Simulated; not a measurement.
# CHN (singlet): correlated methods under varied settings at scale of all distances = 1.275

Aim: run CHN (singlet) at one geometry under a spread of methods, basis sets, frozen cores, active spaces and options, and see what each costs and gives.

Method: the settings change from run to run; program: unnamed code, Gaussian basis.

## Step 1: What is computed

The geometry derives from a PBE0/def2-TZVP stationary point (not a proven minimum). All distances are scaled together.

3 atoms, charge 0, spin multiplicity 1.

Atoms are counted from 1 here; the program's logs count them from 0.

Bond lengths: N1–C2 1.461 Å, C2–H3 1.363 Å. Angles: N1–C2–H3 180.0°.

## Step 2: BCCD on UHF/6-31G

The input, in.yaml:

```yaml
crystal:
  periodic: [false, false, false]
  atoms:
    - {symbol: N, position_ang: [0.000000, 0.000000, 1.427973]}
    - {symbol: C, position_ang: [0.000000, 0.000000, -0.032674]}
    - {symbol: H, position_ang: [0.000000, 0.000000, -1.395299]}
basis:
  gaussian: {orbitals: 6-31G}
magnetization: {spin_polarized: true, initial_magnetization: 0}
correlation: {method: bccd, electrons: valence, diis_vectors: 4}
accuracy: high
```

Command:

```bash
> dft run in.yaml --threads 1 --pin off --events-out ev --progress --plain --max-ram 2393MiB
```

Standard output (excerpt; [...] marks lines left out):

```text
Functional definition: HF
  name "HF"
  cite "Fock, Z. Phys. 61, 126 (1930) doi:10.1007/BF01340294"
  parent pbe
[...]
467 factors; integrals over basis functions are off by at most 3.5e-9 eV
[...]
mean field -2522.86562026 eV, -92.7136014847 hartree, gradient 3.1e-8 eV, S^2 1.452250; 6 other end points of the search recorded, 0 dependent functions left out
determinant -2522.86562026 eV, -92.7136014847 hartree, with singles and doubles -2528.40575098 eV, -92.9171975337 hartree
determinant -2521.40808894 eV, -92.6600381968 hartree, with singles and doubles -2528.72898799 eV, -92.9290762745 hartree
determinant -2522.86562026 eV, -92.7136014847 hartree, with singles and doubles -2528.53314575 eV, -92.9218792050 hartree
determinant -2521.40808894 eV, -92.6600381968 hartree, with singles and doubles -2528.74691897 eV, -92.9297352260 hartree
2 core orbitals not correlated: weight in the atoms' cores, before any rotation towards them, 1.000 or more for the frozen orbitals, at most 0.000 for the correlated occupied ones
reference -2522.86562026 eV, -92.7136014847 hartree; 5, 5 occupied and 13, 13 virtual orbitals, 467 factors
second order -3.60544619 eV of doubles, -0.00000000 eV of singles
cycle   1  -5.56973291 eV  change    9.8e-2 eV  update   1.6e-1
[...]
cycle  50  -5.62184330 eV  change  -6.1e-12 eV  update  7.7e-11
WARN: the results are in doubt because among natural orbitals full CI differs from the method by -0.215 eV
Total energy: -2528.48746355 eV, -92.9202004152 hartree
In doubt: among natural orbitals full CI differs from the method by -0.215 eV
```

It took 1.4 s on 1 thread of Arm Neoverse V1, shared host.

From the report: ⟨S²⟩ of the determinant 1.452 (pure singlet: 0.00); correlation -5.6218 eV; largest double amplitude 0.19. The determinant is far from a pure spin state, so its energy mixes those of several spin states (harmless only where they are near-degenerate, as at dissociation). The program marks this result as in doubt; its last lines say why.

## Step 3: CCSDT(Q)/B on RHF/6-31G

The input, in.yaml:

```yaml
crystal:
  periodic: [false, false, false]
  atoms:
    - {symbol: N, position_ang: [0.000000, 0.000000, 1.427973]}
    - {symbol: C, position_ang: [0.000000, 0.000000, -0.032674]}
    - {symbol: H, position_ang: [0.000000, 0.000000, -1.395299]}
basis:
  gaussian: {orbitals: 6-31G}
magnetization: {spin_polarized: false}
correlation: {method: ccsdt_q_b, electrons: valence}
scf: {lower_state_search: light}
output: {forces: true}
```

The command is unchanged.

Standard output (excerpt; [...] marks lines left out):

```text
Functional definition: HF
  name "HF"
  cite "Fock, Z. Phys. 61, 126 (1930) doi:10.1007/BF01340294"
  parent pbe
[...]
448 factors; integrals over basis functions are off by at most 1.3e-7 eV
[...]
mean field -2520.90744972 eV, -92.6416400446 hartree, gradient 2.1e-6 eV, S^2 0.000000; 1 other end points of the search recorded, 0 dependent functions left out; unrestricted orbitals would lower it
[...]
unrestricted determinant -2522.86562022 eV, -92.7136014833 hartree, S^2 1.4523
2 core orbitals not correlated: weight in the atoms' cores, before any rotation towards them, 1.000 or more for the frozen orbitals, at most 0.000 for the correlated occupied ones
reference -2520.90744972 eV, -92.6416400446 hartree; 5, 5 occupied and 13, 13 virtual orbitals, 448 factors
second order -8.31102971 eV of doubles, -0.00000000 eV of singles
cycle   1  -6.50058428 eV  change     1.8e0 eV  update   2.0e-1
[...]
cycle  18  -8.07038258 eV  change    9.4e-8 eV  update   1.6e-7
perturbative correction -0.13063846 eV, -0.0048008747 hartree
[...]
Total energy: -2529.10847075 eV, -92.9430220088 hartree
Atom 0 at     0.000000     0.000000     1.427973 Å, force    -0.000000     0.000000   -10.971560 eV/Å
Atom 1 at     0.000000     0.000000    -0.032674 Å, force     0.000000    -0.000000     6.449866 eV/Å
Atom 2 at     0.000000     0.000000    -1.395299 Å, force    -0.000000    -0.000000     4.521694 eV/Å
Dipole moment:    -0.000000    -0.000000    -0.595388 e Å
```

It took 4.4 s on 1 thread of Arm Neoverse V1, shared host.

From the report: correlation -8.2010 eV; T1 0.024; largest double amplitude 0.20.

## Step 4: CCSDT on UHF/6-31G

in.yaml, as its differences from that of step 3:

```diff
@@ -8,5 +8,6 @@
   gaussian: {orbitals: 6-31G}
-magnetization: {spin_polarized: false}
-correlation: {method: ccsdt_q_b, electrons: valence}
-scf: {lower_state_search: light}
+magnetization: {spin_polarized: true, initial_magnetization: 0}
+hamiltonian: {pseudopotentials: {relativity: scalar}}
+correlation: {method: ccsdt, electrons: outside_noble_gas}
+accuracy: high
 output: {forces: true}
```

Launched as before.

Standard output (excerpt; [...] marks lines left out):

```text
Functional definition: HF
  name "HF"
  cite "Fock, Z. Phys. 61, 126 (1930) doi:10.1007/BF01340294"
  parent pbe
[...]
468 factors; integrals over basis functions are off by at most 2.7e-9 eV
[...]
mean field -2524.00018042 eV, -92.7552958015 hartree, gradient 3.1e-8 eV, S^2 1.452758; 6 other end points of the search recorded, 0 dependent functions left out
determinant -2524.00018042 eV, -92.7552958015 hartree, with singles and doubles -2529.54004599 eV, -92.9588821064 hartree
determinant -2522.54183375 eV, -92.7017025501 hartree, with singles and doubles -2529.86369542 eV, -92.9707760035 hartree
determinant -2524.00018042 eV, -92.7552958015 hartree, with singles and doubles -2529.66763308 eV, -92.9635708453 hartree
determinant -2522.54183375 eV, -92.7017025501 hartree, with singles and doubles -2529.88157413 eV, -92.9714330339 hartree
[...]
2 core orbitals not correlated: weight in the atoms' cores, before any rotation towards them, 1.000 or more for the frozen orbitals, at most 0.000 for the correlated occupied ones
reference -2524.00018042 eV, -92.7552958015 hartree; 5, 5 occupied and 13, 13 virtual orbitals, 468 factors
second order -3.60528273 eV of doubles, -0.00000000 eV of singles
cycle   1  -3.94882725 eV  change   -3.4e-1 eV  update   1.2e-1
[...]
cycle  37  -6.08005175 eV  change   4.1e-10 eV  update  2.3e-10
WARN: the results are in doubt because among natural orbitals full CI differs from the method by -0.200 eV
[...]
Total energy: -2530.08023217 eV, -92.9787335821 hartree
Relativity: scalar
Atom 0 at     0.000000     0.000000     1.427973 Å, force    -0.000000    -0.000000   -11.507941 eV/Å
Atom 1 at     0.000000     0.000000    -0.032674 Å, force     0.000000     0.000000     6.955875 eV/Å
Atom 2 at     0.000000     0.000000    -1.395299 Å, force    -0.000000     0.000000     4.552066 eV/Å
Dipole moment:     0.000000     0.000000    -0.614124 e Å
In doubt: among natural orbitals full CI differs from the method by -0.200 eV
```

Wall time 9 s (1 thread of Arm Neoverse V1, shared host).

From the report: ⟨S²⟩ of the determinant 1.453 (pure singlet: 0.00); correlation -6.0801 eV; T1 0.146; largest double amplitude 0.25. The determinant is far from a pure spin state, so its energy mixes those of several spin states (harmless only where they are near-degenerate, as at dissociation). Mind the lines of doubt at the end of the log.

## Step 5: MRCISD+Q(8,7)/6-31G

The input, in.yaml:

```yaml
crystal:
  periodic: [false, false, false]
  atoms:
    - {symbol: N, position_ang: [0.000000, 0.000000, 1.427973]}
    - {symbol: C, position_ang: [0.000000, 0.000000, -0.032674]}
    - {symbol: H, position_ang: [0.000000, 0.000000, -1.395299]}
basis:
  gaussian: {orbitals: 6-31G}
correlation: {method: fic_mrcisd_q, electrons: outside_noble_gas, active_space: {window: {electrons: 8, orbitals: 7}}}
accuracy: high
```

Same command.

Standard output (excerpt; [...] marks lines left out):

```text
Functional definition: HF
  name "HF"
  cite "Fock, Z. Phys. 61, 126 (1930) doi:10.1007/BF01340294"
  parent pbe
[...]
467 factors; integrals over basis functions are off by at most 3.5e-9 eV
[...]
mean field -2520.90744975 eV, -92.6416400459 hartree, gradient 1.5e-8 eV, S^2 0.000000; 1 other end points of the search recorded, 0 dependent functions left out; unrestricted orbitals would lower it
reference -2520.90744975 eV, -92.6416400459 hartree; 7, 7 occupied and 13, 13 virtual orbitals, 467 factors
state -2526.33731600 eV, -92.8411839501 hartree
contracted CI cycle   1: correlation 0.00000000 eV, 0.0000000000 hartree, residual 1.25e1 eV
contracted CI cycle   2: correlation -2.42551782 eV, -0.0891361359 hartree, residual 2.88e0 eV
contracted CI cycle   3: correlation -2.57866778 eV, -0.0947642931 hartree, residual 1.20e0 eV
[...]
contracted CI cycle   7: correlation -2.60816402 eV, -0.0958482598 hartree, residual 1.62e-2 eV
contracted CI cycle   8: correlation -2.60816786 eV, -0.0958484010 hartree, residual 4.58e-3 eV
contracted CI cycle   9: correlation -2.60816817 eV, -0.0958484125 hartree, residual 1.38e-3 eV
contracted CI cycle  10: correlation -2.60816821 eV, -0.0958484137 hartree, residual 4.90e-4 eV
contracted CI cycle  11: correlation -2.60816821 eV, -0.0958484139 hartree, residual 1.79e-4 eV
contracted CI cycle  12: correlation -2.60816821 eV, -0.0958484139 hartree, residual 5.89e-5 eV
contracted CI cycle  13: correlation -2.60816821 eV, -0.0958484139 hartree, residual 1.70e-5 eV
contracted CI cycle  14: correlation -2.60816821 eV, -0.0958484139 hartree, residual 4.97e-6 eV
contracted CI cycle  15: correlation -2.60816821 eV, -0.0958484139 hartree, residual 1.45e-6 eV
state -2526.33731600 eV, -92.8411839501 hartree; corrected -2529.08945474 eV, -92.9423231833 hartree
Total energy: -2529.08945474 eV, -92.9423231833 hartree
```

Run time: 1.7 s. Hardware: 1 thread of Arm Neoverse V1, shared host.

From the report: 321 determinants; active occupations 1.99, 1.95, 1.86, 1.86, 0.14, 0.14, 0.05.

## Step 6: CCSDT(Q)/6-31G

in.yaml, as its differences from that of step 5:

```diff
@@ -8,3 +8,5 @@
   gaussian: {orbitals: 6-31G}
-correlation: {method: fic_mrcisd_q, electrons: outside_noble_gas, active_space: {window: {electrons: 8, orbitals: 7}}}
-accuracy: high
+magnetization: {spin_polarized: false}
+hamiltonian: {xc: {name: r2SCAN}}
+correlation: {method: ccsdt_q, electrons: outside_noble_gas, diis_vectors: 1}
+output: {forces: true}
```

Launched as before.

Standard output (excerpt; [...] marks lines left out):

```text
Functional definition: r2SCAN
  name "r2SCAN"
  cite "Furness, Kaplan, Ning, Perdew & Sun, J. Phys. Chem. Lett. 11, 8208 (2020) doi:10.1021/acs.jpclett.0c02405"
  cite "Furness, Kaplan, Ning, Perdew & Sun, J. Phys. Chem. Lett. 11, 9248 (2020) doi:10.1021/acs.jpclett.0c03077"
  parent r2scan
[...]
448 factors; integrals over basis functions are off by at most 1.3e-7 eV
[...]
mean field -2536.16846257 eV, -93.2024719227 hartree, gradient 8.9e-6 eV, S^2 0.000000; 0 other end points of the search recorded, 0 dependent functions left out
2 core orbitals not correlated: weight in the atoms' cores, before any rotation towards them, 1.000 or more for the frozen orbitals, at most 0.000 for the correlated occupied ones
reference -2520.54511102 eV, -92.6283243432 hartree; 5, 5 occupied and 13, 13 virtual orbitals, 448 factors
second order -9.00804617 eV of doubles, -0.31260307 eV of singles
cycle   1  -6.52069877 eV  change     2.8e0 eV  update   2.3e-1
[...]
cycle  45  -8.39741573 eV  change   -7.2e-8 eV  update   1.6e-7
perturbative correction -0.15362843 eV, -0.0056457408 hartree
[...]
Total energy: -2529.09615519 eV, -92.9425694202 hartree
Atom 0 at     0.000000     0.000000     1.427973 Å, force     0.000000    -0.000000   -10.901970 eV/Å
Atom 1 at     0.000000     0.000000    -0.032674 Å, force     0.000000    -0.000000     6.384325 eV/Å
Atom 2 at     0.000000     0.000000    -1.395299 Å, force     0.000000     0.000000     4.517645 eV/Å
Dipole moment:    -0.000000    -0.000000    -0.596800 e Å
```

Run time: 6 s. Hardware: 1 thread of Arm Neoverse V1, shared host.

From the report: correlation -8.5510 eV; T1 0.013; largest double amplitude 0.20. The orbitals are Kohn-Sham ones, so correlation energy and T1 don't compare with those on Hartree-Fock orbitals.

## Step 7: CCSD(T) on RHF/6-31G

in.yaml, as its differences from that of step 6:

```diff
@@ -9,4 +9,3 @@
 magnetization: {spin_polarized: false}
-hamiltonian: {xc: {name: r2SCAN}}
-correlation: {method: ccsdt_q, electrons: outside_noble_gas, diis_vectors: 1}
-output: {forces: true}
+correlation: {method: ccsd_t, electrons: outside_noble_gas}
+scf: {lower_state_search: full}
```

The command is unchanged.

Standard output (excerpt; [...] marks lines left out):

```text
Functional definition: HF
  name "HF"
  cite "Fock, Z. Phys. 61, 126 (1930) doi:10.1007/BF01340294"
  parent pbe
[...]
291 factors; integrals over basis functions are off by at most 2.4e-4 eV
[...]
mean field -2520.90721311 eV, -92.6416313496 hartree, gradient 2.1e-6 eV, S^2 0.000000; 1 other end points of the search recorded, 0 dependent functions left out; unrestricted orbitals would lower it
2 core orbitals not correlated: weight in the atoms' cores, before any rotation towards them, 1.000 or more for the frozen orbitals, at most 0.000 for the correlated occupied ones
reference -2520.90721311 eV, -92.6416313496 hartree; 5, 5 occupied and 13, 13 virtual orbitals, 291 factors
second order -8.31098852 eV of doubles, -0.00000000 eV of singles
cycle   1  -6.50062041 eV  change     1.8e0 eV  update   1.9e-1
[...]
cycle  13  -7.64654506 eV  change    1.2e-6 eV  update   1.0e-6
perturbative correction -0.45425579 eV, -0.0166935923 hartree
WARN: the results are in doubt because among natural orbitals full CI differs from the method by -0.152 eV
Total energy: -2529.00801396 eV, -92.9393302899 hartree
In doubt: among natural orbitals full CI differs from the method by -0.152 eV
```

Wall time 0.27 s (1 thread of Arm Neoverse V1, shared host).

From the report: correlation -8.1008 eV; T1 0.027; largest double amplitude 0.19. The program marks this result as in doubt; its last lines say why.

## Step 8: MP2 on RHF/cc-pVDZ

in.yaml, as its differences from that of step 7:

```diff
@@ -7,5 +7,5 @@
 basis:
-  gaussian: {orbitals: 6-31G}
+  gaussian: {orbitals: cc-pVDZ}
 magnetization: {spin_polarized: false}
-correlation: {method: ccsd_t, electrons: outside_noble_gas}
-scf: {lower_state_search: full}
+correlation: {method: mp2, electrons: outside_noble_gas}
+accuracy: high
```

Launched as before.

Standard output (excerpt; [...] marks lines left out):

```text
Functional definition: HF
  name "HF"
  cite "Fock, Z. Phys. 61, 126 (1930) doi:10.1007/BF01340294"
  parent pbe
[...]
635 factors; integrals over basis functions are off by at most 2.8e-9 eV
[...]
mean field -2522.08070896 eV, -92.6847565265 hartree, gradient 1.4e-8 eV, S^2 0.000000; 0 other end points of the search recorded, 0 dependent functions left out; unrestricted orbitals would lower it
[...]
unrestricted determinant -2523.87952734 eV, -92.7508618828 hartree, S^2 1.4108
2 core orbitals not correlated: weight in the atoms' cores, before any rotation towards them, 1.000 or more for the frozen orbitals, at most 0.000 for the correlated occupied ones
reference -2522.08070896 eV, -92.6847565265 hartree; 5, 5 occupied and 26, 26 virtual orbitals, 635 factors
second order -10.18804513 eV of doubles, -0.00000000 eV of singles
Total energy: -2532.26875409 eV, -93.0591602795 hartree
```

Run time: 0.27 s. Hardware: 1 thread of Arm Neoverse V1, shared host.

## Step 9: CCSD/6-31G

The input, in.yaml:

```yaml
crystal:
  periodic: [false, false, false]
  atoms:
    - {symbol: N, position_ang: [0.000000, 0.000000, 1.427973]}
    - {symbol: C, position_ang: [0.000000, 0.000000, -0.032674]}
    - {symbol: H, position_ang: [0.000000, 0.000000, -1.395299]}
basis:
  gaussian: {orbitals: 6-31G}
magnetization: {spin_polarized: true, initial_magnetization: 0}
hamiltonian: {xc: {name: PBE}}
correlation: {method: ccsd, electrons: outside_noble_gas}
```

Launched as before.

Standard output (excerpt; [...] marks lines left out):

```text
Functional definition: PBE
  name "PBE"
  cite "Perdew, Burke & Ernzerhof, Phys. Rev. Lett. 77, 3865 (1996) doi:10.1103/PhysRevLett.77.3865"
  parent pbe
[...]
291 factors; integrals over basis functions are off by at most 2.4e-4 eV
[...]
a density is far from that of the atoms, so the factors are made again for it
314 factors; integrals over basis functions are off by at most 4.6e-5 eV
[...]
mean field -2535.01695311 eV, -93.1601547304 hartree, gradient 1.7e-6 eV, S^2 0.000000; 4 other end points of the search recorded, 0 dependent functions left out
2 core orbitals not correlated: weight in the atoms' cores, before any rotation towards them, 1.000 or more for the frozen orbitals, at most 0.000 for the correlated occupied ones
reference -2520.39855318 eV, -92.6229384420 hartree; 5, 5 occupied and 13, 13 virtual orbitals, 314 factors
second order -9.14481075 eV of doubles, -0.44533736 eV of singles
cycle   1  -6.58647127 eV  change     3.0e0 eV  update   2.2e-1
[...]
cycle  11  -8.03458646 eV  change    1.2e-6 eV  update   3.6e-6
WARN: the results are in doubt because among natural orbitals full CI differs from the method by -0.236 eV
Total energy: -2528.43313965 eV, -92.9182040484 hartree
In doubt: among natural orbitals full CI differs from the method by -0.236 eV
```

It took 1.6 s on 1 thread of Arm Neoverse V1, shared host.

From the report: ⟨S²⟩ of the determinant 0.000 (pure singlet: 0.00); correlation -8.0346 eV; T1 0.013; largest double amplitude 0.19. The orbitals are Kohn-Sham ones, so correlation energy and T1 don't compare with those on Hartree-Fock orbitals. Mind the lines of doubt at the end of the log.

## Step 10: HF/6-31G

in.yaml, as its differences from that of step 9:

```diff
@@ -9,3 +9,3 @@
 magnetization: {spin_polarized: true, initial_magnetization: 0}
-hamiltonian: {xc: {name: PBE}}
-correlation: {method: ccsd, electrons: outside_noble_gas}
+hamiltonian: {xc: hf}
+output: {forces: true, orbitals: {seedname: orbitals}}
```

Same command.

Standard output (excerpt; [...] marks lines left out):

```text
Functional definition: HF
  name "HF"
  cite "Fock, Z. Phys. 61, 126 (1930) doi:10.1007/BF01340294"
  parent pbe
[...]
291 factors; integrals over basis functions are off by at most 2.4e-4 eV
[...]
mean field -2522.86549988 eV, -92.7135970611 hartree, gradient 1.7e-5 eV, S^2 1.452281; 5 other end points of the search recorded, 0 dependent functions left out
[...]
reference -2522.86549988 eV, -92.7135970611 hartree; 7, 7 occupied and 13, 13 virtual orbitals, 291 factors
Total energy: -2522.86549988 eV, -92.7135970611 hartree
Atom 0 at     0.000000     0.000000     1.427973 Å, force     0.000000    -0.000000    -7.507177 eV/Å
Atom 1 at     0.000000     0.000000    -0.032674 Å, force    -0.000000     0.000000     2.022784 eV/Å
Atom 2 at     0.000000     0.000000    -1.395299 Å, force     0.000000    -0.000000     5.484393 eV/Å
Dipole moment:    -0.000000    -0.000000    -0.563197 e Å
```

It took 0.24 s on 1 thread of Arm Neoverse V1, shared host.

From the report: ⟨S²⟩ of the determinant 1.452 (pure singlet: 0.00). The determinant is far from a pure spin state, so its energy mixes those of several spin states (harmless only where they are near-degenerate, as at dissociation).

## Step 11: All runs side by side

Where basis and cores are those of an earlier FCI/6-31G run (-2529.0927 eV), and the state is the same kind, the miss against it is given. † marks a result that the program doubts.

| level | correlated | functions | energy (eV) | from FCI (meV) | time |
| --- | --- | --- | --- | --- | --- |
| BCCD on UHF/6-31G † | valence | 20 | -2528.4875 | 605.3 | 1.4 s |
| CCSDT(Q)/B on RHF/6-31G | valence | 20 | -2529.1085 | -15.7 | 4.4 s |
| CCSDT on UHF/6-31G (relativity set) † | outside noble gas | 20 | -2530.0802 |  | 9 s |
| MRCISD+Q(8,7)/6-31G | outside noble gas | 20 | -2529.0895 | 3.3 | 1.7 s |
| CCSDT(Q)/6-31G (on r2SCAN orbitals) | outside noble gas | 20 | -2529.0962 | -3.4 | 6 s |
| CCSD(T) on RHF/6-31G † | outside noble gas | 20 | -2529.0080 | 84.7 | 0.27 s |
| MP2 on RHF/cc-pVDZ | outside noble gas | 33 | -2532.2688 |  | 0.27 s |
| CCSD/6-31G (on PBE orbitals) † | outside noble gas | 20 | -2528.4331 | 659.6 | 1.6 s |
| HF/6-31G |  | 20 | -2522.8655 | 6227.2 | 0.24 s |

## Step 12: Summary of results

```
      quantity                                       value
          runs                                           9
      quickest                            HF/6-31G, 0.24 s
       slowest  CCSDT on UHF/6-31G (relativity set) †, 9 s
nearest to FCI              MRCISD+Q(8,7)/6-31G (+3.3 meV)
```

In words: Total energies in different bases or with other cores can't be set against each other. CCSDT on UHF/6-31G (relativity set) † took 38 times as long as HF/6-31G. Among the comparable runs the misses span -16 to +6227 meV.
